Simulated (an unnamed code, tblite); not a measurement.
# The cluster CaI2: spin states and exact exchange, part 2 of 3

Aim: set other spin states of the cluster CaI2 against its singlet, on many levels of theory.

unnamed code, Gaussian basis; as each input shows. The steps go on from the part before.

### 17 Relaxing the quintet

File in.yaml:

```yaml
crystal:
  periodic: [false, false, false]
  atoms:
    - {symbol: Ca, position_ang: [-0.007839, 0.006649, -0.008220]}
    - {symbol: I, position_ang: [-2.266331, -0.985801, 1.373469]}
    - {symbol: I, position_ang: [2.274170, 0.979151, -1.365249]}
basis:
  gaussian: {orbitals: def2-TZVP}
magnetization: {spin_polarized: true, initial_magnetization: 4}
hamiltonian: {xc: pbe, dispersion: d4}
scf: {lower_state_search: "off"}
output: {orbitals: {seedname: orbitals}}
relax: {f_tol: 0.02, max_steps: 100}
```

Started as:

```
dft run in.yaml --threads 4 --pin off --events-out ev --progress --plain --max-ram 3916MiB
```

Standard output, shortened:

```text
Functional definition: PBE
  name "PBE"
  cite "Perdew, Burke & Ernzerhof, Phys. Rev. Lett. 77, 3865 (1996) doi:10.1103/PhysRevLett.77.3865"
  parent pbe
[...]
1101 factors; their error is unknown
[...]
mean field -34628.80269187 eV, -1272.5850266808 hartree, gradient 2.7e-6 eV, S^2 6.004780; 0 other end points of the search recorded, 0 dependent functions left out
[...]
Total energy: -34629.64237677 eV, -1272.6158845317 hartree
Atom 0 at    -0.231683     0.196604    -0.243049 Å, force    -0.009981     0.008470    -0.010469 eV/Å
Atom 1 at    -2.771926    -1.348016     1.863355 Å, force     0.003945    -0.004687     0.005865 eV/Å
Atom 2 at     3.003608     1.151411    -1.620305 Å, force     0.006036    -0.003783     0.004604 eV/Å
Dipole moment:     0.027769    -0.023562     0.029131 e Å
Checks for a lower state left out: stability, starts, cluster_reference, orbital_swaps, neighbouring_geometries, increment
```

Run time: 23 s. Hardware: 4 threads of Arm Neoverse V2, shared host.

Step by step: (the energy doesn't fall at every step)

```csv
step,energy from step 1 (eV),largest force component (eV/Å)
1,0.0000,1.3536
2,-0.4516,0.6015
3,-0.6156,0.2831
4,-0.7108,0.1125
5,-0.7512,0.0518
6,-0.7441,0.0665
7,-0.7558,0.0149
8,-0.7562,0.0041
9,-0.7564,0.0048
10,-0.7598,0.0105
```

The force was under the threshold of 0.02 eV/Å already at step 7, but the program went on to step 10.

Close pairs (by a distance rule), those that changed most:

```csv
bond,before (Å),after (Å),change (Å)
Ca1–I2,2.828,3.644,+0.816
Ca1–I3,2.828,3.644,+0.816
```

### 18 Quintet, first pass, PBE0-D4/def2-SVP

File in.yaml:

```yaml
crystal:
  periodic: [false, false, false]
  atoms:
    - {symbol: Ca, position_ang: [-0.231683, 0.196604, -0.243049]}
    - {symbol: I, position_ang: [-2.771926, -1.348016, 1.863355]}
    - {symbol: I, position_ang: [3.003608, 1.151411, -1.620305]}
basis:
  gaussian: {orbitals: def2-SVP, initial_orbitals: start.molden}
magnetization: {spin_polarized: true, initial_magnetization: 4}
hamiltonian: {xc: pbe0, dispersion: d4}
output: {orbitals: {seedname: orbitals}}
```

The command is unchanged.

Standard output, shortened:

```text
Functional definition: PBE0
  name "PBE0"
  cite "Adamo & Barone, J. Chem. Phys. 110, 6158 (1999) doi:10.1063/1.478522"
  cite "Perdew, Burke & Ernzerhof, Phys. Rev. Lett. 77, 3865 (1996) doi:10.1103/PhysRevLett.77.3865"
  parent pbe
[...]
942 factors; integrals over basis functions are off by at most 2.2e-4 eV
[...]
mean field -34629.06715440 eV, -1272.5947454996 hartree, gradient 1.9e-6 eV, S^2 6.003939; 19 other end points of the search recorded, 0 dependent functions left out
reference -34629.06720386 eV, -1272.5947473172 hartree; 37, 33 occupied and 39, 43 virtual orbitals, 942 factors
Total energy: -34629.16675227 eV, -1272.5984056536 hartree
```

It took 83 s on 4 threads of Arm Neoverse V2, shared host.

From the report: HOMO -1.73 eV, LUMO -5.91 eV (over both spins; with the spin held, an empty level of the minority spin lies below the top filled one); ⟨S²⟩ 6.004 (pure: 6.00); the next solution that the search met lies 0.007 eV higher.

### 19 Quintet, GFN1-xTB

Tight binding, by tblite at 300 K electronic temperature and without a spin-polarisation term:

```python
tblite.interface.Calculator('GFN1-xTB', numbers, positions, charge=0, uhf=4).singlepoint()
```

Energy -223.0926 eV.

### 20 Quintet, GFN2-xTB

Tight binding, by tblite at 300 K electronic temperature and without a spin-polarisation term:

```python
tblite.interface.Calculator('GFN2-xTB', numbers, positions, charge=0, uhf=4).singlepoint()
```

Energy -211.0833 eV.

### 21 Quintet, PBE0-D4/def2-TZVP

in.yaml, as its differences from that of step 18:

```diff
@@ -7,5 +7,6 @@
 basis:
-  gaussian: {orbitals: def2-SVP, initial_orbitals: start.molden}
+  gaussian: {orbitals: def2-TZVP, initial_orbitals: start.molden}
 magnetization: {spin_polarized: true, initial_magnetization: 4}
 hamiltonian: {xc: pbe0, dispersion: d4}
+scf: {omitted_lower_state_checks: [starts]}
 output: {orbitals: {seedname: orbitals}}
```

Launched as before.

Standard output, shortened:

```text
Functional definition: PBE0
  name "PBE0"
  cite "Adamo & Barone, J. Chem. Phys. 110, 6158 (1999) doi:10.1063/1.478522"
  cite "Perdew, Burke & Ernzerhof, Phys. Rev. Lett. 77, 3865 (1996) doi:10.1103/PhysRevLett.77.3865"
  parent pbe
[...]
1344 factors; integrals over basis functions are off by at most 1.2e-4 eV
[...]
mean field -34632.31486246 eV, -1272.7140965692 hartree, gradient 5.8e-6 eV, S^2 6.007025; 1 other end points of the search recorded, 0 dependent functions left out
reference -34632.31489747 eV, -1272.7140978560 hartree; 37, 33 occupied and 99, 103 virtual orbitals, 1344 factors
Total energy: -34632.41444588 eV, -1272.7177561924 hartree
Checks for a lower state left out: starts
```

Wall time 38 s (4 threads of Arm Neoverse V2, shared host).

HOMO -2.56 eV, LUMO -6.11 eV (over both spins; with the spin held, an empty level of the minority spin lies below the top filled one); ⟨S²⟩ 6.007 (pure: 6.00); the next solution that the search met lies 0.005 eV higher.

### 22 Quintet, PBE-D4/def2-TZVP

in.yaml, as its differences from that of step 21:

```diff
@@ -9,3 +9,3 @@
 magnetization: {spin_polarized: true, initial_magnetization: 4}
-hamiltonian: {xc: pbe0, dispersion: d4}
+hamiltonian: {xc: pbe, dispersion: d4}
 scf: {omitted_lower_state_checks: [starts]}
```

Launched as before.

Standard output, shortened:

```text
Functional definition: PBE
  name "PBE"
  cite "Perdew, Burke & Ernzerhof, Phys. Rev. Lett. 77, 3865 (1996) doi:10.1103/PhysRevLett.77.3865"
  parent pbe
[...]
1101 factors; their error is unknown
[...]
mean field -34629.52914927 eV, -1272.6117234979 hartree, gradient 4.4e-6 eV, S^2 6.004665; 2 other end points of the search recorded, 0 dependent functions left out
reference -34629.52919579 eV, -1272.6117252075 hartree; 37, 33 occupied and 99, 103 virtual orbitals, 1101 factors
Total energy: -34629.64237677 eV, -1272.6158845316 hartree
Checks for a lower state left out: starts
```

Wall time 46 s (4 threads of Arm Neoverse V2, shared host).

HOMO -1.91 eV, LUMO -7.10 eV (over both spins; with the spin held, an empty level of the minority spin lies below the top filled one); ⟨S²⟩ 6.005 (pure: 6.00); the next solution that the search met lies 0.004 eV higher.

### 23 Quintet, r2SCAN-D4/def2-TZVP

in.yaml, as its differences from that of step 22:

```diff
@@ -9,3 +9,3 @@
 magnetization: {spin_polarized: true, initial_magnetization: 4}
-hamiltonian: {xc: pbe, dispersion: d4}
+hamiltonian: {xc: r2scan, dispersion: d4}
 scf: {omitted_lower_state_checks: [starts]}
```

Launched as before.

Standard output, shortened:

```text
Functional definition: r2SCAN
  name "r2SCAN"
  cite "Furness, Kaplan, Ning, Perdew & Sun, J. Phys. Chem. Lett. 11, 8208 (2020) doi:10.1021/acs.jpclett.0c02405"
  cite "Furness, Kaplan, Ning, Perdew & Sun, J. Phys. Chem. Lett. 11, 9248 (2020) doi:10.1021/acs.jpclett.0c03077"
  parent r2scan
[...]
1101 factors; their error is unknown
[...]
mean field -34641.60921024 eV, -1273.0556575503 hartree, gradient 4.9e-6 eV, S^2 6.009507; 0 other end points of the search recorded, 0 dependent functions left out
reference -34641.60923869 eV, -1273.0556585957 hartree; 37, 33 occupied and 99, 103 virtual orbitals, 1101 factors
Total energy: -34641.63053329 eV, -1273.0564411578 hartree
Checks for a lower state left out: starts
```

Wall time 21 s (4 threads of Arm Neoverse V2, shared host).

From the report: HOMO -2.01 eV, LUMO -6.87 eV (over both spins; with the spin held, an empty level of the minority spin lies below the top filled one); ⟨S²⟩ 6.010 (pure: 6.00).

### 24 Quintet, LDA/def2-TZVP

in.yaml, as its differences from that of step 23:

```diff
@@ -9,3 +9,3 @@
 magnetization: {spin_polarized: true, initial_magnetization: 4}
-hamiltonian: {xc: r2scan, dispersion: d4}
+hamiltonian: {xc: lda}
 scf: {omitted_lower_state_checks: [starts]}
```

Same command.

Standard output, shortened:

```text
Functional definition: SPW92
  name "SPW92"
  cite "Dirac, Proc. Camb. Phil. Soc. 26, 376 (1930) doi:10.1017/S0305004100016108"
  cite "Slater, Phys. Rev. 81, 385 (1951) doi:10.1103/PhysRev.81.385"
  cite "Perdew & Wang, Phys. Rev. B 45, 13244 (1992) doi:10.1103/PhysRevB.45.13244"
[...]
1101 factors; their error is unknown
[...]
mean field -34562.95001228 eV, -1270.1649853422 hartree, gradient 1.2e-6 eV, S^2 6.001070; 0 other end points of the search recorded, 0 dependent functions left out
reference -34562.95005044 eV, -1270.1649867446 hartree; 37, 33 occupied and 99, 103 virtual orbitals, 1101 factors
Total energy: -34562.95005044 eV, -1270.1649867446 hartree
Checks for a lower state left out: starts
```

Run time: 14 s. Hardware: 4 threads of Arm Neoverse V2, shared host.

HOMO -1.81 eV, LUMO -7.48 eV (over both spins; with the spin held, an empty level of the minority spin lies below the top filled one); ⟨S²⟩ 6.001 (pure: 6.00).

### 25 Quintet, LC-ωPBE/def2-TZVP

in.yaml, as its differences from that of step 24:

```diff
@@ -9,3 +9,3 @@
 magnetization: {spin_polarized: true, initial_magnetization: 4}
-hamiltonian: {xc: lda}
+hamiltonian: {xc: {name: LC-wPBE}}
 scf: {omitted_lower_state_checks: [starts]}
```

Same command.

Standard output, shortened:

```text
Functional definition: LC-wPBE
  name "LC-wPBE"
  cite "Vydrov & Scuseria, J. Chem. Phys. 125, 234109 (2006) doi:10.1063/1.2409292"
  cite "Heyd & Scuseria, J. Chem. Phys. 120, 7274 (2004) doi:10.1063/1.1668634"
  cite "Ernzerhof & Perdew, J. Chem. Phys. 109, 3313 (1998) doi:10.1063/1.476928"
  cite "Perdew, Burke & Ernzerhof, Phys. Rev. Lett. 77, 3865 (1996) doi:10.1103/PhysRevLett.77.3865"
  parent pbe
[...]
1101 factors; their error is unknown
350 factors; integrals over basis functions are off by at most 6.3e-5 eV
[...]
mean field -34634.27502920 eV, -1272.7861313683 hartree, gradient 8.5e-6 eV, S^2 6.009125; 0 other end points of the search recorded, 0 dependent functions left out
reference -34634.27502921 eV, -1272.7861313685 hartree; 37, 33 occupied and 99, 103 virtual orbitals, 1101 factors
Total energy: -34634.27502921 eV, -1272.7861313685 hartree
Checks for a lower state left out: starts
```

Run time: 8 s. Hardware: 4 threads of Arm Neoverse V2, shared host.

From the report: HOMO -4.32 eV, LUMO -3.52 eV (over both spins); ⟨S²⟩ 6.009 (pure: 6.00).

### 26 Quintet, CAM-B3LYP-D4/def2-TZVP

in.yaml, as its differences from that of step 25:

```diff
@@ -9,3 +9,3 @@
 magnetization: {spin_polarized: true, initial_magnetization: 4}
-hamiltonian: {xc: {name: LC-wPBE}}
+hamiltonian: {xc: {name: CAM-B3LYP}, dispersion: d4}
 scf: {omitted_lower_state_checks: [starts]}
```

Same command.

Standard output, shortened:

```text
Functional definition: CAM-B3LYP
  name "CAM-B3LYP"
  cite "Yanai, Tew & Handy, Chem. Phys. Lett. 393, 51 (2004) doi:10.1016/j.cplett.2004.06.011"
  cite "Iikura, Tsuneda, Yanai & Hirao, J. Chem. Phys. 115, 3540 (2001) doi:10.1063/1.1383587"
  cite "Becke, Phys. Rev. A 38, 3098 (1988) doi:10.1103/PhysRevA.38.3098"
  cite "Lee, Yang & Parr, Phys. Rev. B 37, 785 (1988) doi:10.1103/PhysRevB.37.785"
[...]
1344 factors; integrals over basis functions are off by at most 1.2e-4 eV
286 factors; integrals over basis functions are off by at most 7.2e-5 eV
[...]
mean field -34637.35664764 eV, -1272.8993787573 hartree, gradient 3.6e-6 eV, S^2 6.005952; 0 other end points of the search recorded, 0 dependent functions left out
reference -34637.35676367 eV, -1272.8993830213 hartree; 37, 33 occupied and 99, 103 virtual orbitals, 1344 factors
Total energy: -34637.46671506 eV, -1272.9034236602 hartree
Checks for a lower state left out: starts
```

Wall time 9.5 s (4 threads of Arm Neoverse V2, shared host).

From the report: HOMO -3.23 eV, LUMO -5.01 eV (over both spins; with the spin held, an empty level of the minority spin lies below the top filled one); ⟨S²⟩ 6.006 (pure: 6.00).

### 27 Quintet, B3LYP-D4/def2-TZVP

in.yaml, as its differences from that of step 26:

```diff
@@ -9,3 +9,3 @@
 magnetization: {spin_polarized: true, initial_magnetization: 4}
-hamiltonian: {xc: {name: CAM-B3LYP}, dispersion: d4}
+hamiltonian: {xc: {name: B3LYP}, dispersion: d4}
 scf: {omitted_lower_state_checks: [starts]}
```

Same command.

Standard output, shortened:

```text
Functional definition: B3LYP
  name "B3LYP"
  cite "Stephens, Devlin, Chabalowski & Frisch, J. Phys. Chem. 98, 11623 (1994) doi:10.1021/j100096a001"
  cite "Becke, Phys. Rev. A 38, 3098 (1988) doi:10.1103/PhysRevA.38.3098"
  cite "Lee, Yang & Parr, Phys. Rev. B 37, 785 (1988) doi:10.1103/PhysRevB.37.785"
  cite "Vosko, Wilk & Nusair, Can. J. Phys. 58, 1200 (1980) doi:10.1139/p80-159"
[...]
1344 factors; integrals over basis functions are off by at most 1.2e-4 eV
[...]
mean field -34642.04536392 eV, -1273.0716859022 hartree, gradient 9.6e-6 eV, S^2 6.004930; 3 other end points of the search recorded, 0 dependent functions left out
reference -34642.04560435 eV, -1273.0716947379 hartree; 37, 33 occupied and 99, 103 virtual orbitals, 1344 factors
Total energy: -34642.23642072 eV, -1273.0787071104 hartree
Checks for a lower state left out: starts
```

Wall time 76 s (4 threads of Arm Neoverse V2, shared host); peak memory 0.67 GiB.

HOMO -2.29 eV, LUMO -6.46 eV (over both spins; with the spin held, an empty level of the minority spin lies below the top filled one); ⟨S²⟩ 6.005 (pure: 6.00); the next solution that the search met lies 0.004 eV higher.

### 28 Quintet, BLYP-D4/def2-TZVP

in.yaml, as its differences from that of step 27:

```diff
@@ -9,3 +9,3 @@
 magnetization: {spin_polarized: true, initial_magnetization: 4}
-hamiltonian: {xc: {name: B3LYP}, dispersion: d4}
+hamiltonian: {xc: {name: BLYP}, dispersion: d4}
 scf: {omitted_lower_state_checks: [starts]}
```

Launched as before.

Standard output, shortened:

```text
Functional definition: BLYP
  name "BLYP"
  cite "Becke, Phys. Rev. A 38, 3098 (1988) doi:10.1103/PhysRevA.38.3098"
  cite "Lee, Yang & Parr, Phys. Rev. B 37, 785 (1988) doi:10.1103/PhysRevB.37.785"
[...]
1101 factors; their error is unknown
[...]
mean field -34633.51684574 eV, -1272.7582686401 hartree, gradient 1.9e-6 eV, S^2 6.003519; 2 other end points of the search recorded, 0 dependent functions left out
reference -34633.51716259 eV, -1272.7582802840 hartree; 37, 33 occupied and 99, 103 virtual orbitals, 1101 factors
Total energy: -34633.73846629 eV, -1272.7664130450 hartree
Checks for a lower state left out: starts
```

It took 43 s on 4 threads of Arm Neoverse V2, shared host.

Report: HOMO -1.60 eV, LUMO -7.07 eV (over both spins; with the spin held, an empty level of the minority spin lies below the top filled one); ⟨S²⟩ 6.004 (pure: 6.00); the next solution that the search met lies 0.003 eV higher.

### 29 Quintet, CCSD(T)/def2-TZVPP

File in.yaml:

```yaml
crystal:
  periodic: [false, false, false]
  atoms:
    - {symbol: Ca, position_ang: [-0.231683, 0.196604, -0.243049]}
    - {symbol: I, position_ang: [-2.771926, -1.348016, 1.863355]}
    - {symbol: I, position_ang: [3.003608, 1.151411, -1.620305]}
basis:
  gaussian: {orbitals: def2-TZVPP, initial_orbitals: start.molden}
magnetization: {spin_polarized: true, initial_magnetization: 4}
correlation: {method: ccsd_t}
scf: {omitted_lower_state_checks: [starts, cluster_reference]}
output: {orbitals: {seedname: orbitals}}
```

Same command.

Standard output, shortened:

```text
Functional definition: HF
  name "HF"
  cite "Fock, Z. Phys. 61, 126 (1930) doi:10.1007/BF01340294"
  parent pbe
[...]
1344 factors; integrals over basis functions are off by at most 1.2e-4 eV
[...]
mean field -34559.18056048 eV, -1270.0264605436 hartree, gradient 1.3e-6 eV, S^2 6.019862; 0 other end points of the search recorded, 0 dependent functions left out
[...]
reference -34559.18056048 eV, -1270.0264605436 hartree; 24, 20 occupied and 99, 103 virtual orbitals, 1344 factors
second order -30.40521689 eV of doubles, -0.00000000 eV of singles
cycle   1  -29.07248881 eV  change     1.3e0 eV  update   9.1e-2
[...]
cycle  12  -29.72178519 eV  change    2.5e-5 eV  update   1.3e-5
perturbative correction -0.50005938 eV, -0.0183768433 hartree
Total energy: -34589.40240505 eV, -1271.1370928464 hartree
Checks for a lower state left out: starts, cluster_reference
```

Run time: 23 s. Hardware: 4 threads of Arm Neoverse V2, shared host; peak memory 1.7 GiB.

Report: Hartree-Fock HOMO -4.02 eV, LUMO -1.98 eV (over both spins); ⟨S²⟩ 6.020 (pure: 6.00); T1 0.010.

### 30 Quintet, MP2/def2-TZVP

File in.yaml:

```yaml
crystal:
  periodic: [false, false, false]
  atoms:
    - {symbol: Ca, position_ang: [-0.231683, 0.196604, -0.243049]}
    - {symbol: I, position_ang: [-2.771926, -1.348016, 1.863355]}
    - {symbol: I, position_ang: [3.003608, 1.151411, -1.620305]}
basis:
  gaussian: {orbitals: def2-TZVP, initial_orbitals: start.molden}
magnetization: {spin_polarized: true, initial_magnetization: 4}
correlation: {method: mp2}
scf: {omitted_lower_state_checks: [starts]}
output: {orbitals: {seedname: orbitals}}
```

Same command.

Standard output, shortened:

```text
Functional definition: HF
  name "HF"
  cite "Fock, Z. Phys. 61, 126 (1930) doi:10.1007/BF01340294"
  parent pbe
[...]
1344 factors; integrals over basis functions are off by at most 1.2e-4 eV
[...]
mean field -34559.18056048 eV, -1270.0264605436 hartree, gradient 1.3e-6 eV, S^2 6.019862; 0 other end points of the search recorded, 0 dependent functions left out
13 core orbitals not correlated: weight in the atoms' cores, before any rotation towards them, 1.000 or more for the frozen orbitals, at most 0.000 for the correlated occupied ones
reference -34559.18056048 eV, -1270.0264605436 hartree; 24, 20 occupied and 99, 103 virtual orbitals, 1344 factors
second order -30.40521689 eV of doubles, -0.00000000 eV of singles
Total energy: -34589.58577736 eV, -1271.1438316548 hartree
Checks for a lower state left out: starts
```

Wall time 2.7 s (4 threads of Arm Neoverse V2, shared host).

From the report: Hartree-Fock HOMO -4.02 eV, LUMO -1.98 eV (over both spins); ⟨S²⟩ 6.020 (pure: 6.00).

### 31 Quintet, RPA/def2-TZVP

in.yaml, as its differences from that of step 30:

```diff
@@ -9,4 +9,4 @@
 magnetization: {spin_polarized: true, initial_magnetization: 4}
-correlation: {method: mp2}
+hamiltonian: {xc: pbe}
+correlation: {method: rpa}
 scf: {omitted_lower_state_checks: [starts]}
-output: {orbitals: {seedname: orbitals}}
```

The command is unchanged.

Standard output, shortened:

```text
Functional definition: PBE
  name "PBE"
  cite "Perdew, Burke & Ernzerhof, Phys. Rev. Lett. 77, 3865 (1996) doi:10.1103/PhysRevLett.77.3865"
  parent pbe
[...]
1344 factors; integrals over basis functions are off by at most 1.2e-4 eV
[...]
mean field -34629.52913509 eV, -1272.6117229768 hartree, gradient 1.8e-6 eV, S^2 6.004665; 0 other end points of the search recorded, 0 dependent functions left out
13 core orbitals not correlated: weight in the atoms' cores, before any rotation towards them, 1.000 or more for the frozen orbitals, at most 0.000 for the correlated occupied ones
reference -34557.95706648 eV, -1269.9814979685 hartree; 24, 20 occupied and 99, 103 virtual orbitals, 1344 factors
Total energy: -34598.82419897 eV, -1271.4833373868 hartree
Checks for a lower state left out: starts
```

Wall time 30 s (4 threads of Arm Neoverse V2, shared host).

Report: ⟨S²⟩ 6.005 (pure: 6.00).

### 32 Fields of the quintet

The fields below are evaluated on a grid from the run's orbitals.

Frontier orbitals at PBE0-D4/def2-TZVP (alpha spin), with the share of their density that lies nearest to each atom:

```csv
orbital,energy (eV),lies on
HOMO,-2.56,"Ca1 85 %; I2, I3 about 7 % each"
LUMO,-1.21,"Ca1 83 %; I2, I3 about 8 % each"
```

ELF in a plane through or near 3 of the atoms.

Ten even steps from ' ' (0.00) to '@' (0.86):
```
                                                        
                        ........                        
        ......        ............        ....          
      ..--==--::        ..........      ::--==--..      
    ..==**####++::                    ::++####**--..    
  ..==##@@@@@@%%**..    ::**++::    ::**%%@@@@@@##==..  
  ::**%%@@@@@@@@%%==    ##@@@@##..  ==%%@@@@@@@@%%**::  
  --##@@@@##**%%@@**..::@@##++@@::..**@@%%**##@@@@##--  
  ==%%@@**--====@@%%..::@@++##@@::..%%@@++==--**@@%%==  
..++%%@@--%%%%==%%%%::::@@==--@@::::%%%%--%%##==@@%%++..
..++%%@@==++--==%%@@::..%%@@@@%%..--@@##++==**--@@%%++..
..++%%@@==%%**==%%@@--  --%%##==  --@@%%--**##==@@%%++..
  ==%%@@++==++==@@%%::    ::::    ::%%@@==++++++@@%%==  
  --##@@%%++++##@@##::            ::##@@##==++%%@@##--  
  ::**%%@@@@@@@@@@**..            ..**@@@@@@@@@@%%**::  
    --**@@@@@@@@##--                --##@@@@@@@@**--    
    ..==##%%%%##==..                ..==##%%%%##==..    
      ..==++++==::                    ::==++++==..      
        ..::::..                        ..::::..        
                                                        
```
The map spans 12.4 Å across and 6.0 Å up, centred on the molecule. Atoms in the plane (x, y in Å): Ca1 (0.0, 0.4), I2 (3.6, -0.2), I3 (-3.6, -0.2).

log10 of the density (e/Å³) in the same plane.

Ten even steps from '0' (-4.0) to '9' (1.7):
```
0000111111222222221111110001
0001122222223333222222211011
0012222222233333322222222111
0122333333333443333333332211
1123444433334444333344443211
1234555544345665434455554321
2234566554456776544556654331
2345666655457887545566665432
2345678765457997545678765432
2345799765457987545679976432
2346799865456776545689976432
2346799765446665445679976432
2345688765444554445678875432
2345677665434444345667765432
2345566654433333344566655432
1234455543333333333455544321
1123444433222222223344443221
1122333332222222222333332210
1112233222111221112223222100
1111222211111111111122221100
```
The map spans 12.4 Å across and 6.0 Å up, centred on the molecule. Atoms in the plane (x, y in Å): Ca1 (0.0, 0.4), I2 (3.6, -0.2), I3 (-3.6, -0.2).

On the surface of density 0.002 e/bohr³ the electrostatic potential runs from -1.12 to 2.73 V.

The spin density lies nearest to Ca1 42 %; I2, I3 about 29 % each.

[end of part 2 of 3]
